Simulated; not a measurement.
# The sulfur atom (triplet): density functionals in cc-pVQZ, part 2 of 2

Gaussian basis; cc-pVQZ, all electrons in the functionals, frozen cores in the correlation of double hybrids and RPA.

## (11) r2SCAN0 (unrestricted)

Contents of in.yaml:

```yaml
crystal:
  periodic: [false, false, false]
  atoms:
    - {symbol: S, position_ang: [0.000000, 0.000000, 0.000000]}
basis:
  gaussian: {orbitals: cc-pVQZ}
magnetization: {spin_polarized: true, initial_magnetization: 2}
hamiltonian: {xc: {name: r2SCAN0}}
```

Started as:

```sh
$ dft run in.yaml --threads 1 --pin off --events-out ev --progress --plain --max-ram 2393MiB
```

The log of the run, cut to the lines that bear on the results:

```text
Functional definition: r2SCAN0
  name "r2SCAN0"
  cite "Bursch, Neugebauer, Ehlert & Grimme, J. Chem. Phys. 156, 134105 (2022) doi:10.1063/5.0086040"
  cite "Furness, Kaplan, Ning, Perdew & Sun, J. Phys. Chem. Lett. 11, 8208 (2020) doi:10.1021/acs.jpclett.0c02405"
  cite "Furness, Kaplan, Ning, Perdew & Sun, J. Phys. Chem. Lett. 11, 9248 (2020) doi:10.1021/acs.jpclett.0c03077"
  parent r2scan
[...]
340 factors; their error is unknown
[...]
mean field -10832.67748304 eV, -398.0935548492 hartree, gradient 1.2e-5 eV, S^2 2.007964; 0 other end points of the search recorded, 0 dependent functions left out
reference -10832.67748939 eV, -398.0935550827 hartree; 9, 7 occupied and 50, 52 virtual orbitals, 340 factors
Total energy: -10832.67748939 eV, -398.0935550827 hartree
```

Run time: 1.2 s. Hardware: 1 thread of Arm Neoverse V1, shared host.

From the report: ⟨S²⟩ of the determinant 2.008 (pure triplet: 2.00).

## (12) BHLYP (unrestricted)

in.yaml, as its differences from that of step 11:

```diff
@@ -7,2 +7,2 @@
 magnetization: {spin_polarized: true, initial_magnetization: 2}
-hamiltonian: {xc: {name: r2SCAN0}}
+hamiltonian: {xc: {name: BHLYP}}
```

The command is unchanged.

The log of the run:

```text
Functional definition: BHLYP
  name "BHLYP"
  cite "Becke, J. Chem. Phys. 98, 1372 (1993) doi:10.1063/1.464304"
  cite "Becke, Phys. Rev. A 38, 3098 (1988) doi:10.1103/PhysRevA.38.3098"
  cite "Lee, Yang & Parr, Phys. Rev. B 37, 785 (1988) doi:10.1103/PhysRevB.37.785"
  parameter a = 0.5
  exchange = (1 - a)*b88_x + a*exact_x
  correlation = lyp_c
361 factors; their error is unknown
mean field evaluation 1: about -10833.4823 eV, gradient 4.1e0 eV
mean field evaluation 2: about -10833.5876 eV, gradient 1.0e0 eV
mean field evaluation 4: about -10833.5981 eV, gradient 8.2e-2 eV
mean field evaluation 8: about -10833.7015 eV, gradient 1.1e-3 eV
mean field -10833.70148487 eV, -398.1311862225 hartree, gradient 7.6e-6 eV, S^2 2.005501; 0 other end points of the search recorded, 0 dependent functions left out
reference -10833.70158508 eV, -398.1311899050 hartree; 9, 7 occupied and 50, 52 virtual orbitals, 361 factors
Total energy: -10833.70158508 eV, -398.1311899050 hartree
```

Run time: 0.51 s. Hardware: 1 thread of Arm Neoverse V1, shared host.

From the report: ⟨S²⟩ of the determinant 2.006 (pure triplet: 2.00).

## (13) CAM-B3LYP (unrestricted)

in.yaml, as its differences from that of step 12:

```diff
@@ -7,2 +7,2 @@
 magnetization: {spin_polarized: true, initial_magnetization: 2}
-hamiltonian: {xc: {name: BHLYP}}
+hamiltonian: {xc: {name: CAM-B3LYP}}
```

Launched as before.

The log of the run, cut to the lines that bear on the results:

```text
Functional definition: CAM-B3LYP
  name "CAM-B3LYP"
  cite "Yanai, Tew & Handy, Chem. Phys. Lett. 393, 51 (2004) doi:10.1016/j.cplett.2004.06.011"
  cite "Iikura, Tsuneda, Yanai & Hirao, J. Chem. Phys. 115, 3540 (2001) doi:10.1063/1.1383587"
  cite "Becke, Phys. Rev. A 38, 3098 (1988) doi:10.1103/PhysRevA.38.3098"
  cite "Lee, Yang & Parr, Phys. Rev. B 37, 785 (1988) doi:10.1103/PhysRevB.37.785"
  cite "Vosko, Wilk & Nusair, Can. J. Phys. 58, 1200 (1980) doi:10.1139/p80-159"
[...]
  # Exact exchange under (alpha + beta erf(omega r))/r, Becke's under what is left of 1/r.
[...]
332 factors; their error is unknown
63 factors; integrals over basis functions are off by at most 1.2e-4 eV
[...]
mean field -10833.84683418 eV, -398.1365277111 hartree, gradient 4.4e-6 eV, S^2 2.004089; 0 other end points of the search recorded, 0 dependent functions left out
reference -10833.84690590 eV, -398.1365303468 hartree; 9, 7 occupied and 50, 52 virtual orbitals, 332 factors
Total energy: -10833.84690590 eV, -398.1365303468 hartree
```

Wall time 0.6 s (1 thread of Arm Neoverse V1, shared host).

From the report: ⟨S²⟩ of the determinant 2.004 (pure triplet: 2.00).

## (14) wB97X-V (unrestricted)

in.yaml, as its differences from that of step 13:

```diff
@@ -7,2 +7,2 @@
 magnetization: {spin_polarized: true, initial_magnetization: 2}
-hamiltonian: {xc: {name: CAM-B3LYP}}
+hamiltonian: {xc: {name: wB97X-V}}
```

The command is unchanged.

The log of the run, cut to the lines that bear on the results:

```text
Functional definition: wB97X-V
  name "wB97X-V"
  cite "Mardirossian & Head-Gordon, Phys. Chem. Chem. Phys. 16, 9904 (2014) doi:10.1039/C3CP54374A"
  cite "Becke, J. Chem. Phys. 107, 8554 (1997) doi:10.1063/1.475007"
  cite "Vydrov & Van Voorhis, J. Chem. Phys. 133, 244103 (2010) doi:10.1063/1.3521275"
[...]
      + integral(e_c_pw_opposite_spin*poly(b97_u_opposite, cos0, cos1)) + vv10(b, c)
311 factors; their error is unknown
51 factors; integrals over basis functions are off by at most 1.1e-4 eV
[...]
mean field -10831.70443993 eV, -398.0577961746 hartree, gradient 1.0e-5 eV, S^2 2.003789; 0 other end points of the search recorded, 0 dependent functions left out
reference -10831.70443977 eV, -398.0577961684 hartree; 9, 7 occupied and 50, 52 virtual orbitals, 311 factors
Total energy: -10831.70443977 eV, -398.0577961684 hartree
```

Run time: 1.4 s. Hardware: 1 thread of Arm Neoverse V1, shared host.

From the report: ⟨S²⟩ of the determinant 2.004 (pure triplet: 2.00).

## (15) wB97M-V (unrestricted)

in.yaml, as its differences from that of step 14:

```diff
@@ -7,2 +7,3 @@
 magnetization: {spin_polarized: true, initial_magnetization: 2}
-hamiltonian: {xc: {name: wB97X-V}}
+hamiltonian: {xc: {name: wB97M-V}}
+output: {orbitals: {seedname: orbitals}}
```

Launched as before.

The log of the run, cut to the lines that bear on the results:

```text
Functional definition: wB97M-V
  name "wB97M-V"
  cite "Mardirossian & Head-Gordon, J. Chem. Phys. 144, 214110 (2016) doi:10.1063/1.4952647"
  cite "Becke, J. Chem. Phys. 107, 8554 (1997) doi:10.1063/1.475007"
  cite "Vydrov & Van Voorhis, J. Chem. Phys. 133, 244103 (2010) doi:10.1063/1.3521275"
  # Of w^i u^j: cxij and so on, Table III.
[...]
  gx(w, u) = 1 - cx + cx01*u + cx10*w
  gss(w, u) = css00 + css04*u^4 + css10*w + css20*w^2 + css43*w^4*u^3
  gos(w, u) = cos00 + cos10*w + (cos20 + cos21*u)*w^2 + (cos60 + cos61*u)*w^6
[...]
      + integral(e_c_pw_mod_opposite_spin*gos(b97_w_opposite, b97_u_opposite)) + vv10(b, c)
311 factors; their error is unknown
51 factors; integrals over basis functions are off by at most 1.1e-4 eV
[...]
mean field -10832.88137414 eV, -398.1010477090 hartree, gradient 5.6e-5 eV, S^2 2.002948; 0 other end points of the search recorded, 0 dependent functions left out
reference -10832.88139876 eV, -398.1010486138 hartree; 9, 7 occupied and 50, 52 virtual orbitals, 311 factors
Total energy: -10832.88139876 eV, -398.1010486138 hartree
```

Wall time 1.4 s (1 thread of Arm Neoverse V1, shared host).

From the report: ⟨S²⟩ of the determinant 2.003 (pure triplet: 2.00).

## (16) HSE06 (unrestricted)

in.yaml, as its differences from that of step 15:

```diff
@@ -7,3 +7,2 @@
 magnetization: {spin_polarized: true, initial_magnetization: 2}
-hamiltonian: {xc: {name: wB97M-V}}
-output: {orbitals: {seedname: orbitals}}
+hamiltonian: {xc: {name: HSE06}}
```

Launched as before.

The log of the run, cut to the lines that bear on the results:

```text
Functional definition: HSE06
  name "HSE06"
  cite "Heyd, Scuseria & Ernzerhof, J. Chem. Phys. 118, 8207 (2003) doi:10.1063/1.1564060"
  cite "Krukau, Vydrov, Izmaylov & Scuseria, J. Chem. Phys. 125, 224106 (2006) doi:10.1063/1.2404663"
  cite "Heyd & Scuseria, J. Chem. Phys. 120, 7274 (2004) doi:10.1063/1.1668634"
  cite "Ernzerhof & Perdew, J. Chem. Phys. 109, 3313 (1998) doi:10.1063/1.476928"
  cite "Perdew, Burke & Ernzerhof, Phys. Rev. Lett. 77, 3865 (1996) doi:10.1103/PhysRevLett.77.3865"
  parent pbe
[...]
  # The whole range is PBE's own exchange, as in plane waves. The composition of these papers is wPBEh.
[...]
340 factors; their error is unknown
15 factors; integrals over basis functions are off by at most 4.3e-5 eV
[...]
mean field -10829.47938629 eV, -397.9760269614 hartree, gradient 1.7e-5 eV, S^2 2.005288; 0 other end points of the search recorded, 0 dependent functions left out
reference -10829.47940978 eV, -397.9760278246 hartree; 9, 7 occupied and 50, 52 virtual orbitals, 340 factors
Total energy: -10829.47940978 eV, -397.9760278246 hartree
```

It took 0.6 s on 1 thread of Arm Neoverse V1, shared host.

From the report: ⟨S²⟩ of the determinant 2.005 (pure triplet: 2.00).

## (17) B2PLYP (unrestricted)

in.yaml, as its differences from that of step 16:

```diff
@@ -7,2 +7,3 @@
 magnetization: {spin_polarized: true, initial_magnetization: 2}
-hamiltonian: {xc: {name: HSE06}}
+hamiltonian: {xc: {name: B2PLYP}}
+correlation: {electrons: outside_noble_gas}
```

The command is unchanged.

The log of the run, cut to the lines that bear on the results:

```text
Functional definition: B2PLYP
  name "B2PLYP"
  cite "Grimme, J. Chem. Phys. 124, 034108 (2006) doi:10.1063/1.2148954"
  cite "Becke, Phys. Rev. A 38, 3098 (1988) doi:10.1103/PhysRevA.38.3098"
  cite "Lee, Yang & Parr, Phys. Rev. B 37, 785 (1988) doi:10.1103/PhysRevB.37.785"
[...]
354 factors; integrals over basis functions are off by at most 1.4e-4 eV
[...]
mean field -10829.09037747 eV, -397.9617311511 hartree, gradient 1.5e-6 eV, S^2 2.006557; 0 other end points of the search recorded, 0 dependent functions left out
5 core orbitals not correlated: weight in the atoms' cores, before any rotation towards them, 1.000 or more for the frozen orbitals, at most 0.000 for the correlated occupied ones
reference -10829.09047126 eV, -397.9617345976 hartree; 4, 2 occupied and 50, 52 virtual orbitals, 354 factors
second order -4.25686762 eV of doubles, -0.00000000 eV of singles
Total energy: -10830.23982552 eV, -398.0039725875 hartree
```

Run time: 0.73 s. Hardware: 1 thread of Arm Neoverse V1, shared host.

From the report: ⟨S²⟩ of the determinant 2.007 (pure triplet: 2.00).

## (18) PBE-QIDH (unrestricted)

in.yaml, as its differences from that of step 17:

```diff
@@ -7,3 +7,3 @@
 magnetization: {spin_polarized: true, initial_magnetization: 2}
-hamiltonian: {xc: {name: B2PLYP}}
+hamiltonian: {xc: {name: PBE-QIDH}}
 correlation: {electrons: outside_noble_gas}
```

Same command.

The log of the run, cut to the lines that bear on the results:

```text
Functional definition: PBE-QIDH
  name "PBE-QIDH"
  cite "Brémond, Sancho-García, Pérez-Jiménez & Adamo, J. Chem. Phys. 141, 031101 (2014) doi:10.1063/1.4890314"
  cite "Perdew, Burke & Ernzerhof, Phys. Rev. Lett. 77, 3865 (1996) doi:10.1103/PhysRevLett.77.3865"
[...]
354 factors; integrals over basis functions are off by at most 1.4e-4 eV
[...]
mean field -10826.18034804 eV, -397.8547895417 hartree, gradient 9.3e-6 eV, S^2 2.008680; 0 other end points of the search recorded, 0 dependent functions left out
5 core orbitals not correlated: weight in the atoms' cores, before any rotation towards them, 1.000 or more for the frozen orbitals, at most 0.000 for the correlated occupied ones
reference -10826.18035523 eV, -397.8547898060 hartree; 4, 2 occupied and 50, 52 virtual orbitals, 354 factors
second order -3.93518261 eV of doubles, -0.00000000 eV of singles
Total energy: -10827.49208277 eV, -397.9029949039 hartree
```

Run time: 0.75 s. Hardware: 1 thread of Arm Neoverse V1, shared host.

From the report: ⟨S²⟩ of the determinant 2.009 (pure triplet: 2.00).

## (19) RPA-PBE

Contents of in.yaml:

```yaml
crystal:
  periodic: [false, false, false]
  atoms:
    - {symbol: S, position_ang: [0.000000, 0.000000, 0.000000]}
basis:
  gaussian: {orbitals: cc-pVQZ}
magnetization: {spin_polarized: true, initial_magnetization: 2}
hamiltonian: {xc: {name: PBE}}
correlation: {method: rpa, electrons: outside_noble_gas}
```

Same command.

The log of the run, cut to the lines that bear on the results:

```text
Functional definition: PBE
  name "PBE"
  cite "Perdew, Burke & Ernzerhof, Phys. Rev. Lett. 77, 3865 (1996) doi:10.1103/PhysRevLett.77.3865"
  parent pbe
[...]
354 factors; integrals over basis functions are off by at most 1.4e-4 eV
[...]
mean field -10828.70631371 eV, -397.9476170681 hartree, gradient 4.1e-7 eV, S^2 2.004109; 4 other end points of the search recorded, 0 dependent functions left out
5 core orbitals not correlated: weight in the atoms' cores, before any rotation towards them, 1.000 or more for the frozen orbitals, at most 0.000 for the correlated occupied ones
reference -10816.66116751 eV, -397.5049661096 hartree; 4, 2 occupied and 50, 52 virtual orbitals, 354 factors
Total energy: -10823.69493222 eV, -397.7634521951 hartree
```

Run time: 1.6 s. Hardware: 1 thread of Arm Neoverse V1, shared host.

From the report: ⟨S²⟩ of the determinant 2.004 (pure triplet: 2.00).

## (20) Side by side

```csv
functional,energy (eV),⟨S²⟩,time
SPW92,-10795.5948,2.002,0.61 s
PBE,-10828.7063,2.004,1 s
BLYP,-10833.5457,2.003,0.91 s
revPBE,-10831.5138,2.005,1 s
r2SCAN,-10832.6763,2.008,1.9 s
B97M-V,-10830.5810,2.006,3.7 s
PBE0,-10829.6816,2.005,0.51 s
B3LYP,-10833.9987,2.004,0.54 s
r2SCANh,-10832.6756,2.008,1.3 s
r2SCAN0,-10832.6775,2.008,1.2 s
BHLYP,-10833.7016,2.006,0.51 s
CAM-B3LYP,-10833.8469,2.004,0.6 s
wB97X-V,-10831.7044,2.004,1.4 s
wB97M-V,-10832.8814,2.003,1.4 s
HSE06,-10829.4794,2.005,0.6 s
B2PLYP,-10830.2398,2.007,0.73 s
PBE-QIDH,-10827.4921,2.009,0.75 s
RPA-PBE,-10823.6949,2.004,1.6 s
```

Orbital levels of the runs that wrote orbitals: PBE HOMO -6.13, LUMO -5.61 eV; PBE0 HOMO -7.40, LUMO -4.33 eV; wB97M-V HOMO -9.63, LUMO -2.33 eV.

## (21) Summary of results

This closing draws on all 2 parts.

| quantity | value |
| --- | --- |
| spread of total energies | 38.4 eV |
| quickest, slowest | PBE0 0.51 s, B97M-V 3.7 s |

**Reading.** Total energies of different functionals can't be ranked; only differences within one functional count. These atomic energies are the zero for atomisation energies at the same level.
